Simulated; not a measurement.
# BSiH (singlet): RKS PBE0, RPA-PBE over a scan of the distance Si1–B2, 6-31G

How well do these functionals follow the top wave-function level for BSiH (singlet) over a scan of the distance Si1–B2?

Program: an electronic-structure code, Gaussian basis. Level of theory: 6-31G, all electrons in the functionals, frozen cores in the correlation of double hybrids and RPA. These are calculated values, not measurements.

To be run: RKS PBE0, RPA-PBE, at 1.613 Å; 1.821 Å; 2.039 Å; 2.260 Å; 2.468 Å; 2.857 Å; 3.283 Å; 3.682 Å; 4.531 Å; 5.519 Å; 6.788 Å.

24 further runs of the same task are left out: 3 for a known fault of the program, 15 that didn't finish, 6 set aside as unsound or not needed.

### Step 1. What is computed

The geometry derives from a PBE0/def2-TZVP stationary point (not a proven minimum). One bond is set to the value named and the two fragments are kept rigid.

3 atoms, charge 0, spin multiplicity 1.

Atoms are counted from 1 here; the program's logs count them from 0.

Bond lengths: Si1–B2 2.039 Å, Si1–H3 1.516 Å. Angles: B2–Si1–H3 180.0°.

No dispersion term is added.

The geometry shown and the zero of energy belong to the point 2.039 Å. The yardstick, FCI, and other wave-function levels (R restricted, U unrestricted, valence and pair active spaces) come from earlier runs.

### Step 2. RKS PBE0, 1.613 Å

The input, in.yaml:

```yaml
crystal:
  periodic: [false, false, false]
  atoms:
    - {symbol: Si, position_ang: [0.000000, 0.000000, 0.032378]}
    - {symbol: B, position_ang: [0.000000, 0.000000, -1.580622]}
    - {symbol: H, position_ang: [0.000000, 0.000000, 1.548243]}
basis:
  gaussian: {orbitals: 6-31G}
hamiltonian: {xc: {name: PBE0}}
```

The run is started by

```sh
> dft run in.yaml --threads 1 --pin off --events-out ev --progress --plain --max-ram 2393MiB
```

What it wrote:

```text
Functional definition: PBE0
  name "PBE0"
  cite "Adamo & Barone, J. Chem. Phys. 110, 6158 (1999) doi:10.1063/1.478522"
  cite "Perdew, Burke & Ernzerhof, Phys. Rev. Lett. 77, 3865 (1996) doi:10.1103/PhysRevLett.77.3865"
  parent pbe
  parameter a = 0.25
  parameter kappa = 0.804
  parameter beta = 0.06672455060314922
  exchange = (1 - a)*pbe_x(kappa = kappa, mu = beta*pi^2/3) + a*exact_x
  correlation = pbe_c(beta = beta)
298 factors; integrals over basis functions are off by at most 1.4e-4 eV
mean field evaluation 1: about -8555.7206 eV, gradient 1.0e1 eV
mean field evaluation 2: about -8555.9675 eV, gradient 7.1e0 eV
mean field evaluation 4: about -8556.1833 eV, gradient 1.4e0 eV
mean field evaluation 8: about -8556.1915 eV, gradient 8.6e-4 eV
mean field evaluation 16: about -8556.1707 eV, gradient 2.3e0 eV
mean field evaluation 32: about -8556.1953 eV, gradient 6.7e-4 eV
mean field evaluation 64: about -8555.9075 eV, gradient 5.2e0 eV
mean field -8556.19529667 eV, -314.4343775552 hartree, gradient 4.7e-6 eV, S^2 0.000000; 9 other end points of the search recorded, 0 dependent functions left out
reference -8556.19531628 eV, -314.4343782758 hartree; 10, 10 occupied and 14, 14 virtual orbitals, 298 factors
Total energy: -8556.19531628 eV, -314.4343782758 hartree
```

Run time: 1.9 s. Hardware: 1 thread of Arm Neoverse V1, shared host.

### Step 3. RKS PBE0, 1.821 Å

The input, in.yaml:

```yaml
crystal:
  periodic: [false, false, false]
  atoms:
    - {symbol: Si, position_ang: [0.000000, 0.000000, 0.101712]}
    - {symbol: B, position_ang: [0.000000, 0.000000, -1.719288]}
    - {symbol: H, position_ang: [0.000000, 0.000000, 1.617577]}
basis:
  gaussian: {orbitals: 6-31G}
hamiltonian: {xc: {name: PBE0}}
```

Launched as before.

What it wrote, shortened:

```text
Functional definition: PBE0
  name "PBE0"
  cite "Adamo & Barone, J. Chem. Phys. 110, 6158 (1999) doi:10.1063/1.478522"
  cite "Perdew, Burke & Ernzerhof, Phys. Rev. Lett. 77, 3865 (1996) doi:10.1103/PhysRevLett.77.3865"
  parent pbe
[...]
298 factors; integrals over basis functions are off by at most 1.7e-4 eV
[...]
mean field -8556.92856499 eV, -314.4613246688 hartree, gradient 7.6e-6 eV, S^2 0.000000; 6 other end points of the search recorded, 0 dependent functions left out
reference -8556.92858680 eV, -314.4613254706 hartree; 10, 10 occupied and 14, 14 virtual orbitals, 298 factors
Total energy: -8556.92858680 eV, -314.4613254706 hartree
```

Wall time 1.1 s (1 thread of Arm Neoverse V1, shared host).

### Step 4. RKS PBE0, 2.039 Å

The input, in.yaml:

```yaml
crystal:
  periodic: [false, false, false]
  atoms:
    - {symbol: Si, position_ang: [0.000000, 0.000000, 0.174230]}
    - {symbol: B, position_ang: [0.000000, 0.000000, -1.864326]}
    - {symbol: H, position_ang: [0.000000, 0.000000, 1.690095]}
basis:
  gaussian: {orbitals: 6-31G}
hamiltonian: {xc: {name: PBE0}}
```

Same command.

What it wrote:

```text
Functional definition: PBE0
  name "PBE0"
  cite "Adamo & Barone, J. Chem. Phys. 110, 6158 (1999) doi:10.1063/1.478522"
  cite "Perdew, Burke & Ernzerhof, Phys. Rev. Lett. 77, 3865 (1996) doi:10.1103/PhysRevLett.77.3865"
  parent pbe
  parameter a = 0.25
  parameter kappa = 0.804
  parameter beta = 0.06672455060314922
  exchange = (1 - a)*pbe_x(kappa = kappa, mu = beta*pi^2/3) + a*exact_x
  correlation = pbe_c(beta = beta)
298 factors; integrals over basis functions are off by at most 1.9e-4 eV
mean field evaluation 1: about -8557.3459 eV, gradient 5.1e0 eV
mean field evaluation 2: about -8557.2059 eV, gradient 7.1e0 eV
mean field evaluation 4: about -8557.4729 eV, gradient 1.1e-1 eV
mean field evaluation 8: about -8557.4718 eV, gradient 1.3e-2 eV
mean field evaluation 16: about -8557.4759 eV, gradient 1.9e-2 eV
mean field -8557.47182370 eV, -314.4812890582 hartree, gradient 1.1e-5 eV, S^2 0.000000; 1 other end points of the search recorded, 0 dependent functions left out
reference -8557.47184534 eV, -314.4812898537 hartree; 10, 10 occupied and 14, 14 virtual orbitals, 298 factors
Total energy: -8557.47184534 eV, -314.4812898537 hartree
```

It took 0.48 s on 1 thread of Arm Neoverse V1, shared host.

### Step 5. RKS PBE0, 2.260 Å

The input, in.yaml:

```yaml
crystal:
  periodic: [false, false, false]
  atoms:
    - {symbol: Si, position_ang: [0.000000, 0.000000, 0.248045]}
    - {symbol: B, position_ang: [0.000000, 0.000000, -2.011955]}
    - {symbol: H, position_ang: [0.000000, 0.000000, 1.763910]}
basis:
  gaussian: {orbitals: 6-31G}
hamiltonian: {xc: {name: PBE0}}
```

The command is unchanged.

What it wrote:

```text
Functional definition: PBE0
  name "PBE0"
  cite "Adamo & Barone, J. Chem. Phys. 110, 6158 (1999) doi:10.1063/1.478522"
  cite "Perdew, Burke & Ernzerhof, Phys. Rev. Lett. 77, 3865 (1996) doi:10.1103/PhysRevLett.77.3865"
  parent pbe
  parameter a = 0.25
  parameter kappa = 0.804
  parameter beta = 0.06672455060314922
  exchange = (1 - a)*pbe_x(kappa = kappa, mu = beta*pi^2/3) + a*exact_x
  correlation = pbe_c(beta = beta)
298 factors; integrals over basis functions are off by at most 2.0e-4 eV
mean field evaluation 1: about -8557.2516 eV, gradient 4.9e0 eV
mean field evaluation 2: about -8556.7727 eV, gradient 1.1e1 eV
mean field evaluation 4: about -8557.3838 eV, gradient 1.1e-1 eV
mean field evaluation 8: about -8557.3816 eV, gradient 1.1e-3 eV
mean field evaluation 16: about -8557.3816 eV, gradient 3.5e-2 eV
mean field -8557.38157848 eV, -314.4779726074 hartree, gradient 1.8e-5 eV, S^2 0.000000; 2 other end points of the search recorded, 0 dependent functions left out
reference -8557.38159977 eV, -314.4779733901 hartree; 10, 10 occupied and 14, 14 virtual orbitals, 298 factors
Total energy: -8557.38159977 eV, -314.4779733901 hartree
```

Wall time 0.6 s (1 thread of Arm Neoverse V1, shared host).

From 2.039 Å: +0.090 eV.

### Step 6. RKS PBE0, 2.468 Å

The input, in.yaml:

```yaml
crystal:
  periodic: [false, false, false]
  atoms:
    - {symbol: Si, position_ang: [0.000000, 0.000000, 0.317378]}
    - {symbol: B, position_ang: [0.000000, 0.000000, -2.150622]}
    - {symbol: H, position_ang: [0.000000, 0.000000, 1.833243]}
basis:
  gaussian: {orbitals: 6-31G}
hamiltonian: {xc: {name: PBE0}}
```

The command is unchanged.

What it wrote, shortened:

```text
Functional definition: PBE0
  name "PBE0"
  cite "Adamo & Barone, J. Chem. Phys. 110, 6158 (1999) doi:10.1063/1.478522"
  cite "Perdew, Burke & Ernzerhof, Phys. Rev. Lett. 77, 3865 (1996) doi:10.1103/PhysRevLett.77.3865"
  parent pbe
[...]
298 factors; integrals over basis functions are off by at most 2.0e-4 eV
[...]
mean field -8557.05562920 eV, -314.4659941925 hartree, gradient 5.7e-5 eV, S^2 0.000000; 2 other end points of the search recorded, 0 dependent functions left out
reference -8557.05565038 eV, -314.4659949707 hartree; 10, 10 occupied and 14, 14 virtual orbitals, 298 factors
Total energy: -8557.05565038 eV, -314.4659949707 hartree
```

Run time: 0.6 s. Hardware: 1 thread of Arm Neoverse V1, shared host.

From 2.039 Å: +0.416 eV.

### Step 7. RKS PBE0, 2.857 Å

The input, in.yaml:

```yaml
crystal:
  periodic: [false, false, false]
  atoms:
    - {symbol: Si, position_ang: [0.000000, 0.000000, -0.447045]}
    - {symbol: B, position_ang: [0.000000, 0.000000, 2.409955]}
    - {symbol: H, position_ang: [0.000000, 0.000000, -1.962910]}
basis:
  gaussian: {orbitals: 6-31G}
hamiltonian: {xc: {name: PBE0}}
```

The command is unchanged.

What it wrote:

```text
Functional definition: PBE0
  name "PBE0"
  cite "Adamo & Barone, J. Chem. Phys. 110, 6158 (1999) doi:10.1063/1.478522"
  cite "Perdew, Burke & Ernzerhof, Phys. Rev. Lett. 77, 3865 (1996) doi:10.1103/PhysRevLett.77.3865"
  parent pbe
  parameter a = 0.25
  parameter kappa = 0.804
  parameter beta = 0.06672455060314922
  exchange = (1 - a)*pbe_x(kappa = kappa, mu = beta*pi^2/3) + a*exact_x
  correlation = pbe_c(beta = beta)
298 factors; integrals over basis functions are off by at most 2.0e-4 eV
mean field evaluation 1: about -8554.1506 eV, gradient 1.5e1 eV
mean field evaluation 2: about -8521.6119 eV, gradient 7.5e1 eV
mean field evaluation 4: about -8554.9251 eV, gradient 1.6e1 eV
mean field evaluation 8: about -8556.3178 eV, gradient 1.1e-2 eV
mean field evaluation 16: about -8556.2646 eV, gradient 2.7e0 eV
mean field -8556.31776587 eV, -314.4388782152 hartree, gradient 1.1e-5 eV, S^2 0.000000; 1 other end points of the search recorded, 0 dependent functions left out
reference -8556.31778758 eV, -314.4388790130 hartree; 10, 10 occupied and 14, 14 virtual orbitals, 298 factors
Total energy: -8556.31778758 eV, -314.4388790130 hartree
```

Run time: 0.51 s. Hardware: 1 thread of Arm Neoverse V1, shared host.

From 2.039 Å: +1.154 eV.

### Step 8. RKS PBE0, 3.283 Å

The input, in.yaml:

```yaml
crystal:
  periodic: [false, false, false]
  atoms:
    - {symbol: Si, position_ang: [0.000000, 0.000000, 0.589045]}
    - {symbol: B, position_ang: [0.000000, 0.000000, -2.693955]}
    - {symbol: H, position_ang: [0.000000, 0.000000, 2.104910]}
basis:
  gaussian: {orbitals: 6-31G}
hamiltonian: {xc: {name: PBE0}}
```

The command is unchanged.

What it wrote, shortened:

```text
Functional definition: PBE0
  name "PBE0"
  cite "Adamo & Barone, J. Chem. Phys. 110, 6158 (1999) doi:10.1063/1.478522"
  cite "Perdew, Burke & Ernzerhof, Phys. Rev. Lett. 77, 3865 (1996) doi:10.1103/PhysRevLett.77.3865"
  parent pbe
[...]
298 factors; integrals over basis functions are off by at most 2.0e-4 eV
[...]
mean field -8555.66142595 eV, -314.4147581681 hartree, gradient 1.2e-5 eV, S^2 0.000000; 3 other end points of the search recorded, 0 dependent functions left out
reference -8555.66144822 eV, -314.4147589866 hartree; 10, 10 occupied and 14, 14 virtual orbitals, 298 factors
Total energy: -8555.66144822 eV, -314.4147589866 hartree
```

Wall time 0.63 s (1 thread of Arm Neoverse V1, shared host).

From 2.039 Å: +1.810 eV.

### Step 9. RKS PBE0, 3.682 Å

The input, in.yaml:

```yaml
crystal:
  periodic: [false, false, false]
  atoms:
    - {symbol: Si, position_ang: [0.000000, 0.000000, 0.722045]}
    - {symbol: B, position_ang: [0.000000, 0.000000, -2.959955]}
    - {symbol: H, position_ang: [0.000000, 0.000000, 2.237910]}
basis:
  gaussian: {orbitals: 6-31G}
hamiltonian: {xc: {name: PBE0}}
```

Same command.

What it wrote, shortened:

```text
Functional definition: PBE0
  name "PBE0"
  cite "Adamo & Barone, J. Chem. Phys. 110, 6158 (1999) doi:10.1063/1.478522"
  cite "Perdew, Burke & Ernzerhof, Phys. Rev. Lett. 77, 3865 (1996) doi:10.1103/PhysRevLett.77.3865"
  parent pbe
[...]
298 factors; integrals over basis functions are off by at most 2.0e-4 eV
[...]
mean field -8555.25839646 eV, -314.3999471076 hartree, gradient 2.0e-5 eV, S^2 0.000000; 3 other end points of the search recorded, 0 dependent functions left out
reference -8555.25841945 eV, -314.3999479523 hartree; 10, 10 occupied and 14, 14 virtual orbitals, 298 factors
Total energy: -8555.25841945 eV, -314.3999479523 hartree
```

Run time: 0.6 s. Hardware: 1 thread of Arm Neoverse V1, shared host.

From 2.039 Å: +2.213 eV.

### Step 10. RKS PBE0, 4.531 Å

The input, in.yaml:

```yaml
crystal:
  periodic: [false, false, false]
  atoms:
    - {symbol: Si, position_ang: [0.000000, 0.000000, 1.005045]}
    - {symbol: B, position_ang: [0.000000, 0.000000, -3.525955]}
    - {symbol: H, position_ang: [0.000000, 0.000000, 2.520910]}
basis:
  gaussian: {orbitals: 6-31G}
hamiltonian: {xc: {name: PBE0}}
```

Same command.

What it wrote, shortened:

```text
Functional definition: PBE0
  name "PBE0"
  cite "Adamo & Barone, J. Chem. Phys. 110, 6158 (1999) doi:10.1063/1.478522"
  cite "Perdew, Burke & Ernzerhof, Phys. Rev. Lett. 77, 3865 (1996) doi:10.1103/PhysRevLett.77.3865"
  parent pbe
[...]
298 factors; integrals over basis functions are off by at most 2.4e-4 eV
[...]
mean field -8554.82712389 eV, -314.3840981328 hartree, gradient 2.1e-6 eV, S^2 0.000000; 5 other end points of the search recorded, 0 dependent functions left out
reference -8554.82714767 eV, -314.3840990067 hartree; 10, 10 occupied and 14, 14 virtual orbitals, 298 factors
Total energy: -8554.82714767 eV, -314.3840990067 hartree
```

It took 1 s on 1 thread of Arm Neoverse V1, shared host.

From 2.039 Å: +2.645 eV.

### Step 11. RKS PBE0, 5.519 Å

The input, in.yaml:

```yaml
crystal:
  periodic: [false, false, false]
  atoms:
    - {symbol: Si, position_ang: [0.000000, 0.000000, 1.334378]}
    - {symbol: B, position_ang: [0.000000, 0.000000, -4.184622]}
    - {symbol: H, position_ang: [0.000000, 0.000000, 2.850243]}
basis:
  gaussian: {orbitals: 6-31G}
hamiltonian: {xc: {name: PBE0}}
```

Same command.

What it wrote, shortened:

```text
Functional definition: PBE0
  name "PBE0"
  cite "Adamo & Barone, J. Chem. Phys. 110, 6158 (1999) doi:10.1063/1.478522"
  cite "Perdew, Burke & Ernzerhof, Phys. Rev. Lett. 77, 3865 (1996) doi:10.1103/PhysRevLett.77.3865"
  parent pbe
[...]
298 factors; integrals over basis functions are off by at most 2.6e-4 eV
[...]
mean field -8554.63534053 eV, -314.3770502245 hartree, gradient 7.5e-6 eV, S^2 0.000000; 2 other end points of the search recorded, 0 dependent functions left out
reference -8554.63536649 eV, -314.3770511783 hartree; 10, 10 occupied and 14, 14 virtual orbitals, 298 factors
Total energy: -8554.63536649 eV, -314.3770511783 hartree
```

Wall time 0.6 s (1 thread of Arm Neoverse V1, shared host).

From 2.039 Å: +2.836 eV.

### Step 12. RKS PBE0, 6.788 Å

The input, in.yaml:

```yaml
crystal:
  periodic: [false, false, false]
  atoms:
    - {symbol: Si, position_ang: [0.000000, 0.000000, -1.757378]}
    - {symbol: B, position_ang: [0.000000, 0.000000, 5.030622]}
    - {symbol: H, position_ang: [0.000000, 0.000000, -3.273243]}
basis:
  gaussian: {orbitals: 6-31G}
hamiltonian: {xc: {name: PBE0}}
```

Same command.

What it wrote, shortened:

```text
Functional definition: PBE0
  name "PBE0"
  cite "Adamo & Barone, J. Chem. Phys. 110, 6158 (1999) doi:10.1063/1.478522"
  cite "Perdew, Burke & Ernzerhof, Phys. Rev. Lett. 77, 3865 (1996) doi:10.1103/PhysRevLett.77.3865"
  parent pbe
[...]
298 factors; integrals over basis functions are off by at most 2.1e-4 eV
[...]
mean field -8554.53959833 eV, -314.3735317633 hartree, gradient 2.5e-6 eV, S^2 0.000000; 2 other end points of the search recorded, 0 dependent functions left out
reference -8554.53962640 eV, -314.3735327951 hartree; 10, 10 occupied and 14, 14 virtual orbitals, 298 factors
Total energy: -8554.53962640 eV, -314.3735327951 hartree
```

It took 0.75 s on 1 thread of Arm Neoverse V1, shared host.

From 2.039 Å: +2.932 eV.

### Step 13. RPA-PBE, 1.613 Å

The input, in.yaml:

```yaml
crystal:
  periodic: [false, false, false]
  atoms:
    - {symbol: Si, position_ang: [0.000000, 0.000000, 0.032378]}
    - {symbol: B, position_ang: [0.000000, 0.000000, -1.580622]}
    - {symbol: H, position_ang: [0.000000, 0.000000, 1.548243]}
basis:
  gaussian: {orbitals: 6-31G}
magnetization: {spin_polarized: true, initial_magnetization: 0}
hamiltonian: {xc: {name: PBE}}
correlation: {method: rpa, electrons: outside_noble_gas}
```

The command is unchanged.

What it wrote, shortened:

```text
Functional definition: PBE
  name "PBE"
  cite "Perdew, Burke & Ernzerhof, Phys. Rev. Lett. 77, 3865 (1996) doi:10.1103/PhysRevLett.77.3865"
  parent pbe
[...]
298 factors; integrals over basis functions are off by at most 1.4e-4 eV
[...]
mean field -8556.58868431 eV, -314.4488342843 hartree, gradient 6.9e-6 eV, S^2 1.024121; 17 other end points of the search recorded, 0 dependent functions left out
6 core orbitals not correlated: weight in the atoms' cores, before any rotation towards them, 1.000 or more for the frozen orbitals, at most 0.000 for the correlated occupied ones
reference -8541.31697432 eV, -313.8876092935 hartree; 4, 4 occupied and 14, 14 virtual orbitals, 298 factors
Total energy: -8546.10909205 eV, -314.0637163721 hartree
```

Run time: 8 s. Hardware: 1 thread of Arm Neoverse V1, shared host.

From the report: ⟨S²⟩ of the determinant 1.024 (pure singlet: 0.00). The determinant is far from a pure spin state, so its energy mixes those of several spin states (harmless only where they are near-degenerate, as at dissociation).

### Step 14. RPA-PBE, 1.821 Å

The input, in.yaml:

```yaml
crystal:
  periodic: [false, false, false]
  atoms:
    - {symbol: Si, position_ang: [0.000000, 0.000000, 0.101712]}
    - {symbol: B, position_ang: [0.000000, 0.000000, -1.719288]}
    - {symbol: H, position_ang: [0.000000, 0.000000, 1.617577]}
basis:
  gaussian: {orbitals: 6-31G}
magnetization: {spin_polarized: true, initial_magnetization: 0}
hamiltonian: {xc: {name: PBE}}
correlation: {method: rpa, electrons: outside_noble_gas}
```

Same command.

What it wrote, shortened:

```text
Functional definition: PBE
  name "PBE"
  cite "Perdew, Burke & Ernzerhof, Phys. Rev. Lett. 77, 3865 (1996) doi:10.1103/PhysRevLett.77.3865"
  parent pbe
[...]
298 factors; integrals over basis functions are off by at most 1.7e-4 eV
[...]
mean field -8557.27802276 eV, -314.4741670049 hartree, gradient 3.3e-6 eV, S^2 1.048372; 20 other end points of the search recorded, 0 dependent functions left out
6 core orbitals not correlated: weight in the atoms' cores, before any rotation towards them, 1.000 or more for the frozen orbitals, at most 0.000 for the correlated occupied ones
reference -8541.85269478 eV, -313.9072966576 hartree; 4, 4 occupied and 14, 14 virtual orbitals, 298 factors
Total energy: -8546.94824100 eV, -314.0945545272 hartree
```

Run time: 7.5 s. Hardware: 1 thread of Arm Neoverse V1, shared host.

From the report: ⟨S²⟩ of the determinant 1.048 (pure singlet: 0.00). The determinant is far from a pure spin state, so its energy mixes those of several spin states (harmless only where they are near-degenerate, as at dissociation).

### Step 15. RPA-PBE, 2.039 Å

The input, in.yaml:

```yaml
crystal:
  periodic: [false, false, false]
  atoms:
    - {symbol: Si, position_ang: [0.000000, 0.000000, 0.174230]}
    - {symbol: B, position_ang: [0.000000, 0.000000, -1.864326]}
    - {symbol: H, position_ang: [0.000000, 0.000000, 1.690095]}
basis:
  gaussian: {orbitals: 6-31G}
magnetization: {spin_polarized: true, initial_magnetization: 0}
hamiltonian: {xc: {name: PBE}}
correlation: {method: rpa, electrons: outside_noble_gas}
```

The command is unchanged.

What it wrote, shortened:

```text
Functional definition: PBE
  name "PBE"
  cite "Perdew, Burke & Ernzerhof, Phys. Rev. Lett. 77, 3865 (1996) doi:10.1103/PhysRevLett.77.3865"
  parent pbe
[...]
298 factors; integrals over basis functions are off by at most 1.9e-4 eV
[...]
mean field -8557.51171978 eV, -314.4827552123 hartree, gradient 7.7e-7 eV, S^2 1.000001; 17 other end points of the search recorded, 0 dependent functions left out
6 core orbitals not correlated: weight in the atoms' cores, before any rotation towards them, 1.000 or more for the frozen orbitals, at most 0.000 for the correlated occupied ones
reference -8541.84701473 eV, -313.9070879195 hartree; 4, 4 occupied and 14, 14 virtual orbitals, 298 factors
Total energy: -8547.39602675 eV, -314.1110103500 hartree
```

Run time: 6 s. Hardware: 1 thread of Arm Neoverse V1, shared host.

From the report: ⟨S²⟩ of the determinant 1.000 (pure singlet: 0.00). The determinant is far from a pure spin state, so its energy mixes those of several spin states (harmless only where they are near-degenerate, as at dissociation).

### Step 16. RPA-PBE, 2.260 Å

The input, in.yaml:

```yaml
crystal:
  periodic: [false, false, false]
  atoms:
    - {symbol: Si, position_ang: [0.000000, 0.000000, 0.248045]}
    - {symbol: B, position_ang: [0.000000, 0.000000, -2.011955]}
    - {symbol: H, position_ang: [0.000000, 0.000000, 1.763910]}
basis:
  gaussian: {orbitals: 6-31G}
magnetization: {spin_polarized: true, initial_magnetization: 0}
hamiltonian: {xc: {name: PBE}}
correlation: {method: rpa, electrons: outside_noble_gas}
```

The command is unchanged.

What it wrote, shortened:

```text
Functional definition: PBE
  name "PBE"
  cite "Perdew, Burke & Ernzerhof, Phys. Rev. Lett. 77, 3865 (1996) doi:10.1103/PhysRevLett.77.3865"
  parent pbe
[...]
298 factors; integrals over basis functions are off by at most 2.0e-4 eV
[...]
mean field -8557.42482337 eV, -314.4795618279 hartree, gradient 1.5e-6 eV, S^2 1.000001; 14 other end points of the search recorded, 0 dependent functions left out
6 core orbitals not correlated: weight in the atoms' cores, before any rotation towards them, 1.000 or more for the frozen orbitals, at most 0.000 for the correlated occupied ones
reference -8541.71384554 eV, -313.9021940420 hartree; 4, 4 occupied and 14, 14 virtual orbitals, 298 factors
Total energy: -8547.40495222 eV, -314.1113383548 hartree
```

It took 5.5 s on 1 thread of Arm Neoverse V1, shared host.

From the report: ⟨S²⟩ of the determinant 1.000 (pure singlet: 0.00). The determinant is far from a pure spin state, so its energy mixes those of several spin states (harmless only where they are near-degenerate, as at dissociation).

From 2.039 Å: -0.009 eV.

(Part 1 of 2 ends here.)
